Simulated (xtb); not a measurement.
xtb input (GFN1-xTB):

```bash
xtb mol.xyz --gfn 1 --sp --chrg -1 --uhf 0
```
mol.xyz:
```
2

C     -0.00000000    -0.00000000    -0.63014053
N      0.00000000     0.00000000     0.54012046
```

Output:

```
           -------------------------------------------------
          |                Calculation Setup                |
           -------------------------------------------------

           -------------------------------------------------
          |                 G F N 1 - x T B                 |
           -------------------------------------------------

        Reference                      10.1021/acs.jctc.7b00118
      * Hamiltonian:
        H0-scaling (s, p, d)           1.850000    2.250000    2.000000
        zeta-weighting                 0.000000
      * Dispersion:
        s8                             2.400000
        a1                             0.630000
        a2                             5.000000
        s9                             0.000000
      * Repulsion:
        kExp                           1.500000
        rExp                           1.000000
      * Coulomb:
        alpha                          2.000000
        third order                    atomic
        anisotropic                    false
      * Halogen bond correction:
        rad-scale                      1.300000
        damping                        0.440000

          ...................................................
          :                      SETUP                      :
          :.................................................:
          :  # basis functions                   8          :
          :  # atomic orbitals                   8          :
          :  # shells                            4          :
          :  # electrons                        10          :
          :  # halogen bonds                     0          :
          :  max. iterations                   250          :
          :  Hamiltonian                  GFN1-xTB          :
          :  restarted?                      false          :
          :  GBSA solvation                  false          :
          :  PC potential                    false          :
          :  electronic temp.          300.0000000     K    :
          :  accuracy                    1.0000000          :
          :  -> integral cutoff          0.2500000E+02      :
          :  -> integral neglect         0.1000000E-07      :
          :  -> SCF convergence          0.1000000E-05 Eh   :
          :  -> wf. convergence          0.2000000E-04 e    :
          :  Broyden damping             0.4000000          :
          :  net charge                         -1          :
          :  unpaired electrons                  0          :
          ...................................................

 iter      E             dE          RMSdq      gap      omega  full diag
   1     -5.4580584 -0.545806E+01  0.881E+00    5.02       0.0  T
   2     -5.4642483 -0.618992E-02  0.489E+00    4.90       1.0  T
   3     -5.4643301 -0.818099E-04  0.184E+00    4.94       1.0  T
   4     -5.4644976 -0.167476E-03  0.385E-02    4.93       1.8  T
   5     -5.4644987 -0.109164E-05  0.132E-03    4.92      53.8  T
   6     -5.4644987 -0.153921E-08  0.324E-04    4.92     218.1  T
   7     -5.4644987 -0.338103E-10  0.154E-06    4.92   45892.9  T
   8     -5.4644987  0.000000E+00  0.775E-11    4.92  100000.0  T

   *** convergence criteria satisfied after 8 iterations ***

         #    Occupation            Energy/Eh            Energy/eV
      -------------------------------------------------------------
         1        2.0000           -0.3849972             -10.4763
         2        2.0000           -0.1686518              -4.5892
         3        2.0000           -0.1319567              -3.5907
         4        2.0000           -0.1319567              -3.5907
         5        2.0000           -0.0508122              -1.3827 (HOMO)
         6                          0.1301307               3.5410 (LUMO)
         7                          0.1301307               3.5410
         8                          1.3206965              35.9380
      -------------------------------------------------------------
                  HL-Gap            0.1809429 Eh            4.9237 eV
             Fermi-level            0.0396593 Eh            1.0792 eV

 SCC (total)                   0 d,  0 h,  0 min,  0.002 sec
 SCC setup                      ...        0 min,  0.000 sec (  4.877%)
 Dispersion                     ...        0 min,  0.000 sec (  2.327%)
 classical contributions        ...        0 min,  0.000 sec (  1.107%)
 integral evaluation            ...        0 min,  0.000 sec ( 14.593%)
 iterations                     ...        0 min,  0.001 sec ( 57.086%)
 molecular gradient             ...        0 min,  0.000 sec ( 11.584%)
 printout                       ...        0 min,  0.000 sec (  7.656%)

         :::::::::::::::::::::::::::::::::::::::::::::::::::::
         ::                     SUMMARY                     ::
         :::::::::::::::::::::::::::::::::::::::::::::::::::::
         :: total energy              -5.382234379056 Eh    ::
         :: gradient norm              0.030902523903 Eh/a0 ::
         :: HOMO-LUMO gap              4.923706430016 eV    ::
         ::.................................................::
         :: SCC energy                -5.464498711657 Eh    ::
         :: -> electrostatic           0.197259012870 Eh    ::
         :: repulsion energy           0.082460558725 Eh    ::
         :: dispersion energy         -0.000196226123 Eh    ::
         :: halogen bond corr.         0.000000000000 Eh    ::
         :: add. restraining           0.000000000000 Eh    ::
         :: total charge              -1.000000000000 e     ::
         :::::::::::::::::::::::::::::::::::::::::::::::::::::

           -------------------------------------------------
          |                Property Printout                |
           -------------------------------------------------

    * Orbital Energies and Occupations

         #    Occupation            Energy/Eh            Energy/eV
      -------------------------------------------------------------
         1        2.0000           -0.3849972             -10.4763
         2        2.0000           -0.1686518              -4.5892
         3        2.0000           -0.1319567              -3.5907
         4        2.0000           -0.1319567              -3.5907
         5        2.0000           -0.0508122              -1.3827 (HOMO)
         6                          0.1301307               3.5410 (LUMO)
         7                          0.1301307               3.5410
         8                          1.3206965              35.9380
      -------------------------------------------------------------
                  HL-Gap            0.1809429 Eh            4.9237 eV
             Fermi-level            0.0396593 Eh            1.0792 eV

  Mulliken/CM5 charges         n(s)   n(p)   n(d)
     1C    -0.44049 -0.32663   1.576  2.865  0.000
     2N    -0.55951 -0.67337   1.704  3.856  0.000

Wiberg/Mayer (AO) data.
largest (>0.10) Wiberg bond orders for each atom

 ---------------------------------------------------------------------------
     #   Z sym  total        # sym  WBO       # sym  WBO       # sym  WBO
 ---------------------------------------------------------------------------
     1   6 C    2.896 --     2 N    2.896
     2   7 N    2.896 --     1 C    2.896
 ---------------------------------------------------------------------------

Topologies differ in total number of bonds
Writing topology from bond orders to xtbtopo.mol

 dipole moment from electron density (au)
     X       Y       Z
  -0.0000  -0.0000   0.1871  total (Debye):    0.475

           -------------------------------------------------
          | TOTAL ENERGY               -5.382234379056 Eh   |
          | GRADIENT NORM               0.030902523903 Eh/α |
Note: The following floating-point exceptions are signalling: IEEE_DENORMAL
normal termination of xtb
          | HOMO-LUMO GAP               4.923706430016 eV   |
           -------------------------------------------------

------------------------------------------------------------------------
------------------------------------------------------------------------
 total:
 SCF:
```
